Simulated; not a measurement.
# BH₂− (triplet): PBE0, B3LYP, r2SCAN0 over a scan of the distance B1–H2, 6-31++G**, part 2 of 3

Gaussian basis; 6-31++G**, all electrons in the functionals. The steps go on from the part before.

### Step 12. PBE0, 4.205 Å

in.yaml reads:

```yaml
crystal:
  periodic: [false, false, false]
  atoms:
    - {symbol: B, position_ang: [0.000000, -0.183350, 0.212433]}
    - {symbol: H, position_ang: [0.000000, 1.628844, -3.582033]}
    - {symbol: H, position_ang: [0.000000, 0.337734, 1.303506]}
basis:
  gaussian: {orbitals: "6-31++G**"}
total_charge: -1
magnetization: {spin_polarized: true, initial_magnetization: 2}
hamiltonian: {xc: {name: PBE0}}
output: {forces: true, orbitals: {seedname: orbitals}}
```

Command:

```sh
$ dft run in.yaml --threads 1 --pin off --events-out ev --progress --plain --max-ram 2393MiB
```

The program printed:

```text
Functional definition: PBE0
  name "PBE0"
  cite "Adamo & Barone, J. Chem. Phys. 110, 6158 (1999) doi:10.1063/1.478522"
  cite "Perdew, Burke & Ernzerhof, Phys. Rev. Lett. 77, 3865 (1996) doi:10.1103/PhysRevLett.77.3865"
  parent pbe
  parameter a = 0.25
  parameter kappa = 0.804
  parameter beta = 0.06672455060314922
  exchange = (1 - a)*pbe_x(kappa = kappa, mu = beta*pi^2/3) + a*exact_x
  correlation = pbe_c(beta = beta)
277 factors; integrals over basis functions are off by at most 1.2e-3 eV
mean field evaluation 1: about -697.9788 eV, gradient 1.2e1 eV
mean field evaluation 2: about -678.1213 eV, gradient 3.0e1 eV
mean field evaluation 4: about -700.5203 eV, gradient 3.7e0 eV
mean field evaluation 8: about -700.8969 eV, gradient 2.0e0 eV
mean field evaluation 16: about -700.9612 eV, gradient 6.8e-2 eV
mean field evaluation 32: about -700.9330 eV, gradient 2.6e-1 eV
mean field -700.96128297 eV, -25.7598520204 hartree, gradient 4.3e-6 eV, S^2 2.076430; 5 other end points of the search recorded, 0 dependent functions left out
the calculation of the forces begins
reference -700.96131467 eV, -25.7598531853 hartree; 5, 3 occupied and 26, 28 virtual orbitals, 277 factors
Total energy: -700.96131467 eV, -25.7598531853 hartree
Atom 0 at     0.000000    -0.183350     0.212433 Å, force    -0.000000    -0.247813    -0.608670 eV/Å
Atom 1 at     0.000000     1.628844    -3.582033 Å, force     0.000000    -0.030455     0.079005 eV/Å
Atom 2 at     0.000000     0.337734     1.303506 Å, force     0.000000     0.278268     0.529665 eV/Å
Dipole moment:    -0.000000    -0.203347     1.169188 e Å
```

Run time: 0.91 s. Hardware: 1 thread of Arm Neoverse V2, shared host.

From the report: ⟨S²⟩ of the determinant 2.076 (pure triplet: 2.00).

From 1.209 Å: +372.0 kJ/mol.

### Step 13. B3LYP, 0.989 Å

in.yaml reads:

```yaml
crystal:
  periodic: [false, false, false]
  atoms:
    - {symbol: B, position_ang: [0.000000, -0.074440, -0.015608]}
    - {symbol: H, position_ang: [0.000000, 0.351782, -0.908052]}
    - {symbol: H, position_ang: [0.000000, 0.446644, 1.075465]}
basis:
  gaussian: {orbitals: "6-31++G**"}
total_charge: -1
magnetization: {spin_polarized: true, initial_magnetization: 2}
hamiltonian: {xc: {name: B3LYP}}
```

Launched as before.

The program printed, shortened:

```text
Functional definition: B3LYP
  name "B3LYP"
  cite "Stephens, Devlin, Chabalowski & Frisch, J. Phys. Chem. 98, 11623 (1994) doi:10.1021/j100096a001"
  cite "Becke, Phys. Rev. A 38, 3098 (1988) doi:10.1103/PhysRevA.38.3098"
  cite "Lee, Yang & Parr, Phys. Rev. B 37, 785 (1988) doi:10.1103/PhysRevB.37.785"
  cite "Vosko, Wilk & Nusair, Can. J. Phys. 58, 1200 (1980) doi:10.1139/p80-159"
[...]
301 factors; their error is unknown
[...]
mean field -705.37341240 eV, -25.9219947864 hartree, gradient 2.9e-5 eV, S^2 2.002804; 0 other end points of the search recorded, 0 dependent functions left out
reference -705.37358855 eV, -25.9220012600 hartree; 5, 3 occupied and 26, 28 virtual orbitals, 301 factors
Total energy: -705.37358855 eV, -25.9220012600 hartree
```

Run time: 0.42 s. Hardware: 1 thread of Arm Neoverse V2, shared host.

From the report: ⟨S²⟩ of the determinant 2.003 (pure triplet: 2.00).

### Step 14. B3LYP, 1.098 Å

in.yaml reads:

```yaml
crystal:
  periodic: [false, false, false]
  atoms:
    - {symbol: B, position_ang: [0.000000, -0.078131, -0.007879]}
    - {symbol: H, position_ang: [0.000000, 0.395065, -0.998682]}
    - {symbol: H, position_ang: [0.000000, 0.442953, 1.083194]}
basis:
  gaussian: {orbitals: "6-31++G**"}
total_charge: -1
magnetization: {spin_polarized: true, initial_magnetization: 2}
hamiltonian: {xc: {name: B3LYP}}
```

Launched as before.

The program printed, shortened:

```text
Functional definition: B3LYP
  name "B3LYP"
  cite "Stephens, Devlin, Chabalowski & Frisch, J. Phys. Chem. 98, 11623 (1994) doi:10.1021/j100096a001"
  cite "Becke, Phys. Rev. A 38, 3098 (1988) doi:10.1103/PhysRevA.38.3098"
  cite "Lee, Yang & Parr, Phys. Rev. B 37, 785 (1988) doi:10.1103/PhysRevB.37.785"
  cite "Vosko, Wilk & Nusair, Can. J. Phys. 58, 1200 (1980) doi:10.1139/p80-159"
[...]
301 factors; their error is unknown
[...]
mean field -705.98979956 eV, -25.9446465966 hartree, gradient 2.3e-5 eV, S^2 2.002963; 0 other end points of the search recorded, 0 dependent functions left out
reference -705.98997983 eV, -25.9446532217 hartree; 5, 3 occupied and 26, 28 virtual orbitals, 301 factors
Total energy: -705.98997983 eV, -25.9446532217 hartree
```

Wall time 0.42 s (1 thread of Arm Neoverse V2, shared host).

From the report: ⟨S²⟩ of the determinant 2.003 (pure triplet: 2.00).

### Step 15. B3LYP, 1.209 Å

in.yaml reads:

```yaml
crystal:
  periodic: [false, false, false]
  atoms:
    - {symbol: B, position_ang: [0.000000, -0.081894, 0.000000]}
    - {symbol: H, position_ang: [0.000000, 0.439190, -1.091073]}
    - {symbol: H, position_ang: [0.000000, 0.439190, 1.091073]}
basis:
  gaussian: {orbitals: "6-31++G**"}
total_charge: -1
magnetization: {spin_polarized: true, initial_magnetization: 2}
hamiltonian: {xc: {name: B3LYP}}
```

Same command.

The program printed, shortened:

```text
Functional definition: B3LYP
  name "B3LYP"
  cite "Stephens, Devlin, Chabalowski & Frisch, J. Phys. Chem. 98, 11623 (1994) doi:10.1021/j100096a001"
  cite "Becke, Phys. Rev. A 38, 3098 (1988) doi:10.1103/PhysRevA.38.3098"
  cite "Lee, Yang & Parr, Phys. Rev. B 37, 785 (1988) doi:10.1103/PhysRevB.37.785"
  cite "Vosko, Wilk & Nusair, Can. J. Phys. 58, 1200 (1980) doi:10.1139/p80-159"
[...]
301 factors; their error is unknown
[...]
mean field -706.14270363 eV, -25.9502657176 hartree, gradient 5.3e-5 eV, S^2 2.003146; 0 other end points of the search recorded, 0 dependent functions left out
reference -706.14288555 eV, -25.9502724031 hartree; 5, 3 occupied and 26, 28 virtual orbitals, 301 factors
Total energy: -706.14288555 eV, -25.9502724031 hartree
```

Run time: 0.42 s. Hardware: 1 thread of Arm Neoverse V2, shared host.

From the report: ⟨S²⟩ of the determinant 2.003 (pure triplet: 2.00).

### Step 16. B3LYP, 1.360 Å

in.yaml reads:

```yaml
crystal:
  periodic: [false, false, false]
  atoms:
    - {symbol: B, position_ang: [0.000000, -0.087003, 0.010699]}
    - {symbol: H, position_ang: [0.000000, 0.499104, -1.216525]}
    - {symbol: H, position_ang: [0.000000, 0.434081, 1.101772]}
basis:
  gaussian: {orbitals: "6-31++G**"}
total_charge: -1
magnetization: {spin_polarized: true, initial_magnetization: 2}
hamiltonian: {xc: {name: B3LYP}}
```

Launched as before.

The program printed, shortened:

```text
Functional definition: B3LYP
  name "B3LYP"
  cite "Stephens, Devlin, Chabalowski & Frisch, J. Phys. Chem. 98, 11623 (1994) doi:10.1021/j100096a001"
  cite "Becke, Phys. Rev. A 38, 3098 (1988) doi:10.1103/PhysRevA.38.3098"
  cite "Lee, Yang & Parr, Phys. Rev. B 37, 785 (1988) doi:10.1103/PhysRevB.37.785"
  cite "Vosko, Wilk & Nusair, Can. J. Phys. 58, 1200 (1980) doi:10.1139/p80-159"
[...]
301 factors; their error is unknown
[...]
mean field -705.94148552 eV, -25.9428710884 hartree, gradient 5.6e-5 eV, S^2 2.003391; 0 other end points of the search recorded, 0 dependent functions left out
reference -705.94166440 eV, -25.9428776623 hartree; 5, 3 occupied and 26, 28 virtual orbitals, 301 factors
Total energy: -705.94166440 eV, -25.9428776623 hartree
```

Wall time 0.36 s (1 thread of Arm Neoverse V2, shared host).

From the report: ⟨S²⟩ of the determinant 2.003 (pure triplet: 2.00).

From 1.209 Å: +19.4 kJ/mol.

### Step 17. B3LYP, 1.497 Å

in.yaml reads:

```yaml
crystal:
  periodic: [false, false, false]
  atoms:
    - {symbol: B, position_ang: [0.000000, -0.091643, 0.020413]}
    - {symbol: H, position_ang: [0.000000, 0.553507, -1.330435]}
    - {symbol: H, position_ang: [0.000000, 0.429441, 1.111486]}
basis:
  gaussian: {orbitals: "6-31++G**"}
total_charge: -1
magnetization: {spin_polarized: true, initial_magnetization: 2}
hamiltonian: {xc: {name: B3LYP}}
```

The command is unchanged.

The program printed, shortened:

```text
Functional definition: B3LYP
  name "B3LYP"
  cite "Stephens, Devlin, Chabalowski & Frisch, J. Phys. Chem. 98, 11623 (1994) doi:10.1021/j100096a001"
  cite "Becke, Phys. Rev. A 38, 3098 (1988) doi:10.1103/PhysRevA.38.3098"
  cite "Lee, Yang & Parr, Phys. Rev. B 37, 785 (1988) doi:10.1103/PhysRevB.37.785"
  cite "Vosko, Wilk & Nusair, Can. J. Phys. 58, 1200 (1980) doi:10.1139/p80-159"
[...]
301 factors; their error is unknown
[...]
mean field -705.57003089 eV, -25.9292203827 hartree, gradient 8.5e-5 eV, S^2 2.003543; 0 other end points of the search recorded, 0 dependent functions left out
reference -705.57020970 eV, -25.9292269536 hartree; 5, 3 occupied and 26, 28 virtual orbitals, 301 factors
Total energy: -705.57020970 eV, -25.9292269536 hartree
```

It took 0.36 s on 1 thread of Arm Neoverse V2, shared host.

From the report: ⟨S²⟩ of the determinant 2.004 (pure triplet: 2.00).

From 1.209 Å: +55.3 kJ/mol.

### Step 18. B3LYP, 1.664 Å

in.yaml reads:

```yaml
crystal:
  periodic: [false, false, false]
  atoms:
    - {symbol: B, position_ang: [0.000000, -0.097298, 0.032255]}
    - {symbol: H, position_ang: [0.000000, 0.619822, -1.469289]}
    - {symbol: H, position_ang: [0.000000, 0.423786, 1.123328]}
basis:
  gaussian: {orbitals: "6-31++G**"}
total_charge: -1
magnetization: {spin_polarized: true, initial_magnetization: 2}
hamiltonian: {xc: {name: B3LYP}}
```

The command is unchanged.

The program printed, shortened:

```text
Functional definition: B3LYP
  name "B3LYP"
  cite "Stephens, Devlin, Chabalowski & Frisch, J. Phys. Chem. 98, 11623 (1994) doi:10.1021/j100096a001"
  cite "Becke, Phys. Rev. A 38, 3098 (1988) doi:10.1103/PhysRevA.38.3098"
  cite "Lee, Yang & Parr, Phys. Rev. B 37, 785 (1988) doi:10.1103/PhysRevB.37.785"
  cite "Vosko, Wilk & Nusair, Can. J. Phys. 58, 1200 (1980) doi:10.1139/p80-159"
[...]
301 factors; their error is unknown
[...]
mean field -705.04608200 eV, -25.9099656162 hartree, gradient 3.2e-5 eV, S^2 2.003516; 0 other end points of the search recorded, 0 dependent functions left out
reference -705.04626125 eV, -25.9099722033 hartree; 5, 3 occupied and 26, 28 virtual orbitals, 301 factors
Total energy: -705.04626125 eV, -25.9099722033 hartree
```

Wall time 0.36 s (1 thread of Arm Neoverse V2, shared host).

From the report: ⟨S²⟩ of the determinant 2.004 (pure triplet: 2.00).

From 1.209 Å: +105.8 kJ/mol.

### Step 19. B3LYP, 1.919 Å

in.yaml reads:

```yaml
crystal:
  periodic: [false, false, false]
  atoms:
    - {symbol: B, position_ang: [0.000000, -0.105934, 0.050337]}
    - {symbol: H, position_ang: [0.000000, 0.721081, -1.681312]}
    - {symbol: H, position_ang: [0.000000, 0.415150, 1.141410]}
basis:
  gaussian: {orbitals: "6-31++G**"}
total_charge: -1
magnetization: {spin_polarized: true, initial_magnetization: 2}
hamiltonian: {xc: {name: B3LYP}}
```

The command is unchanged.

The program printed, shortened:

```text
Functional definition: B3LYP
  name "B3LYP"
  cite "Stephens, Devlin, Chabalowski & Frisch, J. Phys. Chem. 98, 11623 (1994) doi:10.1021/j100096a001"
  cite "Becke, Phys. Rev. A 38, 3098 (1988) doi:10.1103/PhysRevA.38.3098"
  cite "Lee, Yang & Parr, Phys. Rev. B 37, 785 (1988) doi:10.1103/PhysRevB.37.785"
  cite "Vosko, Wilk & Nusair, Can. J. Phys. 58, 1200 (1980) doi:10.1139/p80-159"
[...]
301 factors; their error is unknown
[...]
mean field -704.29704546 eV, -25.8824390311 hartree, gradient 1.8e-5 eV, S^2 2.003088; 2 other end points of the search recorded, 0 dependent functions left out
reference -704.29723120 eV, -25.8824458569 hartree; 5, 3 occupied and 26, 28 virtual orbitals, 301 factors
Total energy: -704.29723120 eV, -25.8824458569 hartree
```

It took 0.48 s on 1 thread of Arm Neoverse V2, shared host.

From the report: ⟨S²⟩ of the determinant 2.003 (pure triplet: 2.00).

From 1.209 Å: +178.1 kJ/mol.

### Step 20. B3LYP, 2.264 Å

in.yaml reads:

```yaml
crystal:
  periodic: [false, false, false]
  atoms:
    - {symbol: B, position_ang: [0.000000, -0.117618, 0.074800]}
    - {symbol: H, position_ang: [0.000000, 0.858080, -1.968166]}
    - {symbol: H, position_ang: [0.000000, 0.403466, 1.165873]}
basis:
  gaussian: {orbitals: "6-31++G**"}
total_charge: -1
magnetization: {spin_polarized: true, initial_magnetization: 2}
hamiltonian: {xc: {name: B3LYP}}
```

Launched as before.

The program printed, shortened:

```text
Functional definition: B3LYP
  name "B3LYP"
  cite "Stephens, Devlin, Chabalowski & Frisch, J. Phys. Chem. 98, 11623 (1994) doi:10.1021/j100096a001"
  cite "Becke, Phys. Rev. A 38, 3098 (1988) doi:10.1103/PhysRevA.38.3098"
  cite "Lee, Yang & Parr, Phys. Rev. B 37, 785 (1988) doi:10.1103/PhysRevB.37.785"
  cite "Vosko, Wilk & Nusair, Can. J. Phys. 58, 1200 (1980) doi:10.1139/p80-159"
[...]
301 factors; their error is unknown
[...]
mean field -703.54820595 eV, -25.8549196866 hartree, gradient 7.6e-6 eV, S^2 2.009124; 3 other end points of the search recorded, 0 dependent functions left out
reference -703.54839683 eV, -25.8549267013 hartree; 5, 3 occupied and 26, 28 virtual orbitals, 301 factors
Total energy: -703.54839683 eV, -25.8549267013 hartree
```

Wall time 0.54 s (1 thread of Arm Neoverse V2, shared host).

From the report: ⟨S²⟩ of the determinant 2.009 (pure triplet: 2.00).

From 1.209 Å: +250.3 kJ/mol.

### Step 21. B3LYP, 2.654 Å

in.yaml reads:

```yaml
crystal:
  periodic: [false, false, false]
  atoms:
    - {symbol: B, position_ang: [0.000000, -0.130825, 0.102454]}
    - {symbol: H, position_ang: [0.000000, 1.012947, -2.292436]}
    - {symbol: H, position_ang: [0.000000, 0.390259, 1.193527]}
basis:
  gaussian: {orbitals: "6-31++G**"}
total_charge: -1
magnetization: {spin_polarized: true, initial_magnetization: 2}
hamiltonian: {xc: {name: B3LYP}}
```

The command is unchanged.

The program printed, shortened:

```text
Functional definition: B3LYP
  name "B3LYP"
  cite "Stephens, Devlin, Chabalowski & Frisch, J. Phys. Chem. 98, 11623 (1994) doi:10.1021/j100096a001"
  cite "Becke, Phys. Rev. A 38, 3098 (1988) doi:10.1103/PhysRevA.38.3098"
  cite "Lee, Yang & Parr, Phys. Rev. B 37, 785 (1988) doi:10.1103/PhysRevB.37.785"
  cite "Vosko, Wilk & Nusair, Can. J. Phys. 58, 1200 (1980) doi:10.1139/p80-159"
[...]
301 factors; their error is unknown
[...]
mean field -703.05839081 eV, -25.8369193122 hartree, gradient 1.9e-5 eV, S^2 2.043560; 3 other end points of the search recorded, 0 dependent functions left out
reference -703.05858494 eV, -25.8369264463 hartree; 5, 3 occupied and 26, 28 virtual orbitals, 301 factors
Total energy: -703.05858494 eV, -25.8369264463 hartree
```

It took 0.57 s on 1 thread of Arm Neoverse V2, shared host.

From the report: ⟨S²⟩ of the determinant 2.044 (pure triplet: 2.00).

From 1.209 Å: +297.6 kJ/mol.

### Step 22. B3LYP, 3.342 Å

in.yaml reads:

```yaml
crystal:
  periodic: [false, false, false]
  atoms:
    - {symbol: B, position_ang: [0.000000, -0.154124, 0.151239]}
    - {symbol: H, position_ang: [0.000000, 1.286150, -2.864482]}
    - {symbol: H, position_ang: [0.000000, 0.366960, 1.242312]}
basis:
  gaussian: {orbitals: "6-31++G**"}
total_charge: -1
magnetization: {spin_polarized: true, initial_magnetization: 2}
hamiltonian: {xc: {name: B3LYP}}
```

The command is unchanged.

The program printed, shortened:

```text
Functional definition: B3LYP
  name "B3LYP"
  cite "Stephens, Devlin, Chabalowski & Frisch, J. Phys. Chem. 98, 11623 (1994) doi:10.1021/j100096a001"
  cite "Becke, Phys. Rev. A 38, 3098 (1988) doi:10.1103/PhysRevA.38.3098"
  cite "Lee, Yang & Parr, Phys. Rev. B 37, 785 (1988) doi:10.1103/PhysRevB.37.785"
  cite "Vosko, Wilk & Nusair, Can. J. Phys. 58, 1200 (1980) doi:10.1139/p80-159"
[...]
301 factors; their error is unknown
[...]
mean field -702.70802040 eV, -25.8240434370 hartree, gradient 2.8e-6 eV, S^2 2.057310; 3 other end points of the search recorded, 0 dependent functions left out
reference -702.70822481 eV, -25.8240509492 hartree; 5, 3 occupied and 26, 28 virtual orbitals, 301 factors
Total energy: -702.70822481 eV, -25.8240509492 hartree
```

It took 0.78 s on 1 thread of Arm Neoverse V2, shared host.

From the report: ⟨S²⟩ of the determinant 2.057 (pure triplet: 2.00).

From 1.209 Å: +331.4 kJ/mol.

### Step 23. B3LYP, 4.205 Å

in.yaml reads:

```yaml
crystal:
  periodic: [false, false, false]
  atoms:
    - {symbol: B, position_ang: [0.000000, -0.183350, 0.212433]}
    - {symbol: H, position_ang: [0.000000, 1.628844, -3.582033]}
    - {symbol: H, position_ang: [0.000000, 0.337734, 1.303506]}
basis:
  gaussian: {orbitals: "6-31++G**"}
total_charge: -1
magnetization: {spin_polarized: true, initial_magnetization: 2}
hamiltonian: {xc: {name: B3LYP}}
```

Same command.

The program printed, shortened:

```text
Functional definition: B3LYP
  name "B3LYP"
  cite "Stephens, Devlin, Chabalowski & Frisch, J. Phys. Chem. 98, 11623 (1994) doi:10.1021/j100096a001"
  cite "Becke, Phys. Rev. A 38, 3098 (1988) doi:10.1103/PhysRevA.38.3098"
  cite "Lee, Yang & Parr, Phys. Rev. B 37, 785 (1988) doi:10.1103/PhysRevB.37.785"
  cite "Vosko, Wilk & Nusair, Can. J. Phys. 58, 1200 (1980) doi:10.1139/p80-159"
[...]
301 factors; their error is unknown
[...]
mean field -702.58907092 eV, -25.8196721242 hartree, gradient 3.2e-6 eV, S^2 2.041844; 7 other end points of the search recorded, 0 dependent functions left out
reference -702.58928254 eV, -25.8196799011 hartree; 5, 3 occupied and 26, 28 virtual orbitals, 301 factors
Total energy: -702.58928254 eV, -25.8196799011 hartree
```

It took 1.4 s on 1 thread of Arm Neoverse V2, shared host.

From the report: ⟨S²⟩ of the determinant 2.042 (pure triplet: 2.00).

From 1.209 Å: +342.9 kJ/mol.

### Step 24. r2SCAN0, 0.989 Å

in.yaml reads:

```yaml
crystal:
  periodic: [false, false, false]
  atoms:
    - {symbol: B, position_ang: [0.000000, -0.074440, -0.015608]}
    - {symbol: H, position_ang: [0.000000, 0.351782, -0.908052]}
    - {symbol: H, position_ang: [0.000000, 0.446644, 1.075465]}
basis:
  gaussian: {orbitals: "6-31++G**"}
total_charge: -1
magnetization: {spin_polarized: true, initial_magnetization: 2}
hamiltonian: {xc: {name: r2SCAN0}}
```

The command is unchanged.

The program printed, shortened:

```text
Functional definition: r2SCAN0
  name "r2SCAN0"
  cite "Bursch, Neugebauer, Ehlert & Grimme, J. Chem. Phys. 156, 134105 (2022) doi:10.1063/5.0086040"
  cite "Furness, Kaplan, Ning, Perdew & Sun, J. Phys. Chem. Lett. 11, 8208 (2020) doi:10.1021/acs.jpclett.0c02405"
  cite "Furness, Kaplan, Ning, Perdew & Sun, J. Phys. Chem. Lett. 11, 9248 (2020) doi:10.1021/acs.jpclett.0c03077"
  parent r2scan
[...]
301 factors; their error is unknown
[...]
mean field -704.64265888 eV, -25.8951400900 hartree, gradient 5.5e-5 eV, S^2 2.006333; 0 other end points of the search recorded, 0 dependent functions left out
reference -704.64268023 eV, -25.8951408744 hartree; 5, 3 occupied and 26, 28 virtual orbitals, 301 factors
Total energy: -704.64268023 eV, -25.8951408744 hartree
```

Run time: 0.87 s. Hardware: 1 thread of Arm Neoverse V2, shared host.

From the report: ⟨S²⟩ of the determinant 2.006 (pure triplet: 2.00).

### Step 25. r2SCAN0, 1.098 Å

in.yaml reads:

```yaml
crystal:
  periodic: [false, false, false]
  atoms:
    - {symbol: B, position_ang: [0.000000, -0.078131, -0.007879]}
    - {symbol: H, position_ang: [0.000000, 0.395065, -0.998682]}
    - {symbol: H, position_ang: [0.000000, 0.442953, 1.083194]}
basis:
  gaussian: {orbitals: "6-31++G**"}
total_charge: -1
magnetization: {spin_polarized: true, initial_magnetization: 2}
hamiltonian: {xc: {name: r2SCAN0}}
```

The command is unchanged.

The program printed, shortened:

```text
Functional definition: r2SCAN0
  name "r2SCAN0"
  cite "Bursch, Neugebauer, Ehlert & Grimme, J. Chem. Phys. 156, 134105 (2022) doi:10.1063/5.0086040"
  cite "Furness, Kaplan, Ning, Perdew & Sun, J. Phys. Chem. Lett. 11, 8208 (2020) doi:10.1021/acs.jpclett.0c02405"
  cite "Furness, Kaplan, Ning, Perdew & Sun, J. Phys. Chem. Lett. 11, 9248 (2020) doi:10.1021/acs.jpclett.0c03077"
  parent r2scan
[...]
301 factors; their error is unknown
[...]
mean field -705.27078432 eV, -25.9182232740 hartree, gradient 4.7e-5 eV, S^2 2.006667; 0 other end points of the search recorded, 0 dependent functions left out
reference -705.27080618 eV, -25.9182240775 hartree; 5, 3 occupied and 26, 28 virtual orbitals, 301 factors
Total energy: -705.27080618 eV, -25.9182240775 hartree
```

Wall time 0.84 s (1 thread of Arm Neoverse V2, shared host).

From the report: ⟨S²⟩ of the determinant 2.007 (pure triplet: 2.00).

### Step 26. r2SCAN0, 1.209 Å

in.yaml reads:

```yaml
crystal:
  periodic: [false, false, false]
  atoms:
    - {symbol: B, position_ang: [0.000000, -0.081894, 0.000000]}
    - {symbol: H, position_ang: [0.000000, 0.439190, -1.091073]}
    - {symbol: H, position_ang: [0.000000, 0.439190, 1.091073]}
basis:
  gaussian: {orbitals: "6-31++G**"}
total_charge: -1
magnetization: {spin_polarized: true, initial_magnetization: 2}
hamiltonian: {xc: {name: r2SCAN0}}
```

Launched as before.

The program printed, shortened:

```text
Functional definition: r2SCAN0
  name "r2SCAN0"
  cite "Bursch, Neugebauer, Ehlert & Grimme, J. Chem. Phys. 156, 134105 (2022) doi:10.1063/5.0086040"
  cite "Furness, Kaplan, Ning, Perdew & Sun, J. Phys. Chem. Lett. 11, 8208 (2020) doi:10.1021/acs.jpclett.0c02405"
  cite "Furness, Kaplan, Ning, Perdew & Sun, J. Phys. Chem. Lett. 11, 9248 (2020) doi:10.1021/acs.jpclett.0c03077"
  parent r2scan
[...]
301 factors; their error is unknown
[...]
mean field -705.42877739 eV, -25.9240294123 hartree, gradient 4.6e-5 eV, S^2 2.007065; 0 other end points of the search recorded, 0 dependent functions left out
reference -705.42879970 eV, -25.9240302320 hartree; 5, 3 occupied and 26, 28 virtual orbitals, 301 factors
Total energy: -705.42879970 eV, -25.9240302320 hartree
```

Run time: 0.84 s. Hardware: 1 thread of Arm Neoverse V2, shared host.

From the report: ⟨S²⟩ of the determinant 2.007 (pure triplet: 2.00).

(Part 2 of 3 ends here.)
